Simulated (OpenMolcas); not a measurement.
# OH (SMILES [OH]): a chain of runs

Wanted: a series of 9 runs (ROHF/6-31G, CASSCF(7,5)/6-31G, CASPT2(7,5)/6-31G, CASPT2[IPEA 0](7,5)/6-31G, SC-NEVPT2(7,5)/6-31G, PC-NEVPT2(7,5)/6-31G, MC-PDFT[tPBE](7,5)/6-31G, MRCI(7,5)/6-31G, and more) of OH. 

The calculation is run with OpenMolcas 26.06.

**Experimental background.**

The best established values for the free radical concern the A ²Σ⁺–X ²Π transition. Comb-referenced laser-induced fluorescence on a cold molecular beam puts the v = 0 origin of A at 971954529.2 MHz for ¹⁶OH and at 973940524.8 MHz for ¹⁶OD, the latter with errors of 0.021 and 0.062 MHz [1]. These are origins of an effective Hamiltonian written in N². The stretch is softer in A than in X, so zero-point energy lowers the origin by roughly 280 cm⁻¹ in OH and 200 cm⁻¹ in OD relative to the difference between the potential minima.

For OD, a fit to earlier term values gives 32528.873 cm⁻¹, counted from the lowest X level [2]. This is about 42 cm⁻¹ above the beam value because the zero of energy differs.

The rotational constants of A (v = 0) are 508601.5809 ± 0.0053 MHz for OH and 271124.841 ± 0.013 MHz for OD [1]. For X (v = 0), a global fit from earlier work gives 555661.4693 and 296158.6891 MHz [1], while another set based on earlier data has 18.5504 and 9.8831 cm⁻¹ [2]. The two OH values differ by about 0.016 cm⁻¹, probably through the form of the Hamiltonian. The spin-orbit constant of X in OH, also from earlier data, is −139.0746 cm⁻¹ [2].

Hyperfine constants of A (v = 0) come from fits that join the beam lines to earlier splittings. For the proton, b_F is 772.077 ± 0.026 MHz and c is 161.732 ± 0.068 MHz; for the deuteron they are 118.468 ± 0.020 and 24.863 ± 0.056 MHz, with eQq₀ = 0.277 ± 0.026 MHz [1]. The ratios of H to D, near 6.5, are those expected from the nuclear moments.

The D ²Σ⁻ state was measured by vacuum-ultraviolet Fourier-transform absorption in discharges through water vapour and helium. Counted from the lowest X level, its v = 0 and v = 1 origins are 81798.3457 ± 0.0084 and 84361.745 ± 0.033 cm⁻¹ in OH, and 81904.8700 ± 0.0092 and 83813.5024 ± 0.0059 cm⁻¹ in OD [2]. The vibrational intervals are thus 2563.40 and 1908.63 cm⁻¹. In OD, B is 8.22893 ± 0.00045 cm⁻¹ for v = 0 and 8.0568 ± 0.0059 cm⁻¹ for v = 1 [2].

Matrix values are less direct. The OH stretch lies at 3548.5 cm⁻¹ in irradiated, carbon-doped solid argon at 10 K [4]. A harmonic frequency for the free radical should be roughly 190 cm⁻¹ higher, mostly through anharmonicity, with some 20 cm⁻¹ due to the matrix. In solid neon at 7 K, OH from photolysed trace water shows sharp lines at 308 and 283 nm [3], which match the 0–0 and 1–0 bands of A–X.

The most doubtful value for structural comparison is B = 15.201 ± 0.014 cm⁻¹ for D (v = 0) in OH, a locally perturbed level fitted with higher-order terms [2]. It is about two per cent below what mass scaling from OD gives.

Sources

[1] "Precision spectra of $A\, ^2\Sigma^+,v'=0 \leftarrow X\, ^2\Pi_{3/2},v''=0,J''=3/2$ transitions in $^{16}$OH and $^{16}$OD" (2018, arXiv:1805.10194)
[2] "High-resolution one-photon absorption spectroscopy of the $D\,{}^2\Sigma^- \leftarrow X\,{}^2\Pi$ system of radical OH and OD" (2017, arXiv:1709.02509)
[3] "Can neutral and ionized PAHs be carriers of the UV extinction bump and the diffuse interstellar bands?" (2011, arXiv:1108.2972)
[4] "Laboratory experiments on the low temperature formation of carbonaceous grains in the ISM" (2017, arXiv:1710.08445)

This is context; the session makes no direct comparison.

### Step 1. Starting point

The species is OH (2 atoms), meant as a doublet with charge 0. As SMILES, `[OH]`. The O1–H2 distance was set to 1.946 Å, away from the relaxed value.

### Step 2. The energy at ROHF/6-31G (run 1)

Input file step1.inp:

```
&GATEWAY
 BasLib=$CurrDir
 Coord
 2
 angstrom
 O        1.247604      -0.399438       0.643631
 H       -0.415880       0.133150      -0.214550
 Basis=6-31G
 Group=NoSym

&SEWARD

&SCF
 UHF
 Spin=2
 PrOrbitals=1 1

&RASSCF
 FileOrb=$Project.UnaOrb
 Spin=2
 Nactel=1 0 0
 Inactive=4
 Ras2=1
 OutOrbitals=Canonical
 OrbListing=Nothing
```

The basis set 6-31G is read from a file made from the Basis Set Exchange's data (not shown).

Run with:

```console
$ export MOLCAS_MEM=1860
$ pymolcas step1.inp > step1.log
```

Output (excerpt; [...] marks lines left out):

```text
--- Start Module: gateway ---
[...]
--- Stop Module: gateway /rc=_RC_ALL_IS_WELL_ ---
[...]
      Basis functions           11
[...]
--- Start Module: scf ---
[...]
       Convergence after  13 Iterations
[...]
::    Total SCF energy                                -75.1693582183
[...]
      Total spin, S                                     0.5036022467
[...]
--- Stop Module: scf /rc=_RC_ALL_IS_WELL_ ---
--- Start Module: rasscf ---
[...]
      Number of active orbitals                  1
[...]
      Spin quantum number                      0.5
[...]
      Active orbitals                            1
[...]
      Number of CSFs                             1
[...]
      Number of root(s) required                 1
[...]
      Convergence after  6 iterations
[...]
      printout of CI-coefficients larger than  0.05 for root  1
      energy=     -75.169521
      conf/sym  1     Coeff  Weight
             1  u   1.00000 1.00000
      Natural orbitals and occupation numbers for root  1
      sym 1:   1.000000
      ************************************************************************************************************************
      *                                                    Final results                                                     *
[...]
::    RASSCF root number  1 Total energy:    -75.16952143
[...]
      Total electronic charge=    9.000000
      Total            charge=   -0.000000
[...]
      Dipole Moment (debye):
      Origin of the operator (angstrom)=    1.1490   -0.3679    0.5928
                   X= -1.7889E+00               Y=  5.7276E-01               Z= -9.2291E-01           Total=  2.0929E+00
      Quadrupole Moment (debye*angstrom):
[...]
--- Stop Module: rasscf /rc=_RC_ALL_IS_WELL_ ---
[...]
```

It took 2.8 s on 1 thread of Intel Xeon Platinum 8259CL at 2.50GHz (Skylake/Cascade Lake), shared host; peak memory 0.37 GiB.

### Step 3. The energy at CASSCF(7,5)/6-31G (run 2)

Input file step2.input:

```
* HO CASSCF

&GATEWAY
  BASLIB
  $CurrDir
  COORD
  2
  angstrom
  O        1.247604      -0.399438       0.643631
  H       -0.415880       0.133150      -0.214550
  BASIS
  6-31G
  GROUP
  NoSym

&SEWARD

&RASSCF
  FILEORB
  $CurrDir/step1.RasOrb
  SPIN
  2
  NACTEL
  7 0 0
  INACTIVE
  1
  RAS2
  5
  ORBLISTING
  Nothing
```

The basis set 6-31G is read from a file made from the Basis Set Exchange's data (not shown).

Run with:

```console
$ export MOLCAS_MEM=1860
$ pymolcas step2.input > step2.log
```

Output (excerpt; [...] marks lines left out):

```text
--- Start Module: gateway ---
[...]
--- Stop Module: gateway /rc=_RC_ALL_IS_WELL_ ---
--- Start Module: seward ---
[...]
      Basis functions           11
--- Stop Module: seward /rc=_RC_ALL_IS_WELL_ ---
--- Start Module: rasscf ---
[...]
      Number of active orbitals                  5
[...]
      Spin quantum number                      0.5
[...]
      Active orbitals                            5
[...]
      Number of CSFs                            40
[...]
      Number of root(s) required                 1
[...]
      Convergence after  7 iterations
[...]
      printout of CI-coefficients larger than  0.05 for root  1
      energy=     -75.290327
      conf/sym  11111     Coeff  Weight
             1  222u0  -0.83788 0.70204
             4  22udu   0.28048 0.07867
             5  22uud   0.16189 0.02621
            16  220u2  -0.43905 0.19276
      Natural orbitals and occupation numbers for root  1
      sym 1:   1.999595   1.999819   1.509570   1.000000   0.491016
      ************************************************************************************************************************
      *                                                    Final results                                                     *
[...]
::    RASSCF root number  1 Total energy:    -75.29032670
[...]
      Total electronic charge=    9.000000
      Total            charge=   -0.000000
[...]
      Dipole Moment (debye):
      Origin of the operator (angstrom)=    1.1490   -0.3679    0.5928
                   X= -3.5573E-01               Y=  1.1389E-01               Z= -1.8352E-01           Total=  4.1616E-01
      Quadrupole Moment (debye*angstrom):
[...]
--- Stop Module: rasscf /rc=_RC_ALL_IS_WELL_ ---
[...]
```

It took 2.1 s on 1 thread of Intel Xeon Platinum 8259CL at 2.50GHz (Skylake/Cascade Lake), shared host; peak memory 0.37 GiB.

Runs 3 to 5 aren't shown in full; the table further down has their settings and results.

### Step 4. A single-point energy at PC-NEVPT2(7,5)/6-31G (run 6)

Input file step6.input:

```
&GATEWAY
 BasLib = $CurrDir
 Coord
 2
 angstrom
 O        1.247604      -0.399438       0.643631
 H       -0.415880       0.133150      -0.214550
 Basis = 6-31G
 Group = NoSym

&SEWARD

&RASSCF
 FileOrb = $CurrDir/step2.RasOrb
 Spin = 2
 Nactel = 7 0 0
 Inactive = 1
 Ras2 = 5
 OrbListing = Nothing

&CASPT2
 PC-NEVPT2
 Frozen = 1
```

The basis set 6-31G is read from a file made from the Basis Set Exchange's data (not shown).

Run with:

```console
$ export MOLCAS_MEM=1860
$ pymolcas step6.input > step6.log
```

Output (excerpt; [...] marks lines left out):

```text
--- Start Module: gateway ---
[...]
--- Stop Module: gateway /rc=_RC_ALL_IS_WELL_ ---
[...]
      Basis functions           11
[...]
--- Start Module: rasscf ---
[...]
      Number of active orbitals                  5
[...]
      Spin quantum number                      0.5
[...]
      Active orbitals                            5
[...]
      Number of CSFs                            40
[...]
      Number of root(s) required                 1
[...]
      Convergence after  4 iterations
[...]
      printout of CI-coefficients larger than  0.05 for root  1
      energy=     -75.290327
      conf/sym  11111     Coeff  Weight
             1  222u0  -0.83788 0.70204
             4  22udu   0.28048 0.07867
             5  22uud   0.16189 0.02621
            16  220u2  -0.43905 0.19276
      Natural orbitals and occupation numbers for root  1
      sym 1:   1.999595   1.999819   1.509570   1.000000   0.491017
      ************************************************************************************************************************
      *                                                    Final results                                                     *
[...]
::    RASSCF root number  1 Total energy:    -75.29032670
[...]
      Total electronic charge=    9.000000
      Total            charge=   -0.000000
[...]
      Dipole Moment (debye):
      Origin of the operator (angstrom)=    1.1490   -0.3679    0.5928
                   X= -3.5573E-01               Y=  1.1389E-01               Z= -1.8352E-01           Total=  4.1616E-01
      Quadrupole Moment (debye*angstrom):
[...]
--- Stop Module: rasscf /rc=_RC_ALL_IS_WELL_ ---
--- Start Module: caspt2 ---
[...]
 ###    WARNING: User changed nr of frozen orbitals.                         ###
 ###############################################################################
[...]
      E2 (Variational):          -0.0474170437
[...]
      E2 (Variational):          -0.0467784161
      Total energy:             -75.3371051141
[...]
      Reference weight:           0.98860
[...]
::    PC-NEVPT2 Root  1     Total energy:    -75.33774374
[...]
--- Stop Module: caspt2 /rc=_RC_ALL_IS_WELL_ ---
[...]
```

It took 2.2 s on 1 thread of Intel Xeon Platinum 8259CL at 2.50GHz (Skylake/Cascade Lake), shared host; peak memory 0.37 GiB.

Runs 7 to 8 aren't shown in full; the table further down has their settings and results.

### Step 5. A single-point energy at MRACPF(7,5)/6-31G (run 9)

Input file step9.input:

```
* HO MR-ACPF
>>> EXPORT MOLCAS_PRINT=2

&GATEWAY
  BasLib = $CurrDir
  Coord
  2
  angstrom
  O        1.247604      -0.399438       0.643631
  H       -0.415880       0.133150      -0.214550
  Basis = 6-31G
  Group = NoSym

&SEWARD

&RASSCF
  FileOrb = $CurrDir/step2.RasOrb
  Spin = 2
  Nactel = 7 0 0
  Inactive = 1
  Ras2 = 5
  OrbListing = Nothing

&MOTRA
  LumOrb
  Frozen = 1

&GUGA
  Electrons = 7
  Spin = 2
  Inactive = 0
  Active = 5
  CIAll = 1

&MRCI
  ACPF
```

The basis set 6-31G is read from a file made from the Basis Set Exchange's data (not shown).

Run with:

```console
$ export MOLCAS_MEM=1860
$ pymolcas step9.input > step9.log
```

Output (excerpt; [...] marks lines left out):

```text
--- Start Module: gateway ---
[...]
--- Stop Module: gateway /rc=_RC_ALL_IS_WELL_ ---
[...]
      Basis functions           11
[...]
      Number of active orbitals                  5
[...]
      Spin quantum number                      0.5
[...]
      Active orbitals                            5
[...]
      Number of CSFs                            40
[...]
      Number of root(s) required                 1
[...]
      Convergence after  4 iterations
[...]
      printout of CI-coefficients larger than  0.05 for root  1
      energy=     -75.290327
      conf/sym  11111     Coeff  Weight
             1  222u0  -0.83788 0.70204
             4  22udu   0.28048 0.07867
             5  22uud   0.16189 0.02621
            16  220u2  -0.43905 0.19276
      Natural orbitals and occupation numbers for root  1
      sym 1:   1.999595   1.999819   1.509570   1.000000   0.491017
      ************************************************************************************************************************
      *                                                    Final results                                                     *
[...]
::    RASSCF root number  1 Total energy:    -75.29032670
[...]
      Dipole Moment (debye):
      Origin of the operator (angstrom)=    1.1490   -0.3679    0.5928
                   X= -3.5573E-01               Y=  1.1389E-01               Z= -1.8352E-01           Total=  4.1616E-01
      Quadrupole Moment (debye*angstrom):
[...]
      *** WARNING: Default frozen orbitals is overwritten by user input.
      *** Default values:   1
[...]
--- Start Module: guga ---
[...]
--- Stop Module: guga /rc=_RC_ALL_IS_WELL_ ---
--- Start Module: mrci ---
[...]
       USE THE DEFAULT ACPF G-VALUE GFAC=  0.28571428571428570
[...]
    MR ACPF CALCULATION.
[...]
            REFERENCE CI ENERGY:   -75.29032670
[...]
        ACPF CORRELATION ENERGY:    -0.06346141
                    ACPF ENERGY:   -75.35378811
[...]
      Total electronic charge=    9.000000
      Total            charge=   -0.000000
[...]
  ACPF State   1     Total energy:    -75.35378811
[...]
--- Stop Module: mrci /rc=_RC_ALL_IS_WELL_ ---
[...]
```

Wall time 2.3 s (1 thread of Intel Xeon Platinum 8259CL at 2.50GHz (Skylake/Cascade Lake), shared host); peak memory 0.37 GiB.

### Step 6. The series

```csv
run,level,active rule,inactive,energy (Eh),dipole moment (D) of the reference,wall time
1,ROHF/6-31G,–,–,-75.169521,2.09,2.8 s
2,"CASSCF(7,5)/6-31G",full valence,1,-75.290327,0.42,2.1 s
3,"CASPT2(7,5)/6-31G",full valence,1,-75.347571,0.42,2.7 s
4,"CASPT2[IPEA 0](7,5)/6-31G",full valence,1,-75.349249,0.42,2.2 s
5,"SC-NEVPT2(7,5)/6-31G",full valence,1,-75.337105,0.42,2.2 s
6,"PC-NEVPT2(7,5)/6-31G",full valence,1,-75.337744,0.42,2.2 s
7,"MC-PDFT[tPBE](7,5)/6-31G",full valence,1,-75.485158,0.42,2.3 s
8,"MRCI(7,5)/6-31G",full valence,1,-75.352833,0.42,2.4 s
9,"MRACPF(7,5)/6-31G",full valence,1,-75.353788,0.42,2.3 s
```

### Step 7. Outcome

| quantity | value |
| --- | --- |
| run 9, MRACPF(7,5)/6-31G: total energy | -75.35379 Eh |
| run 9, MRACPF(7,5)/6-31G: dipole moment (CASSCF density) | 0.42 D |

**Reading.** Below the ROHF energy at the same shape and in the same basis (6-31G): CASSCF(7,5) -120.8 mEh; CASPT2(7,5) -178.0 mEh; CASPT2[IPEA 0](7,5) -179.7 mEh; SC-NEVPT2(7,5) -167.6 mEh; PC-NEVPT2(7,5) -168.2 mEh; MRCI(7,5) -183.3 mEh. Active-space methods hold only the correlation inside their space unless a perturbation or CI step follows. All runs together took 21 s, the longest 2.8 s.
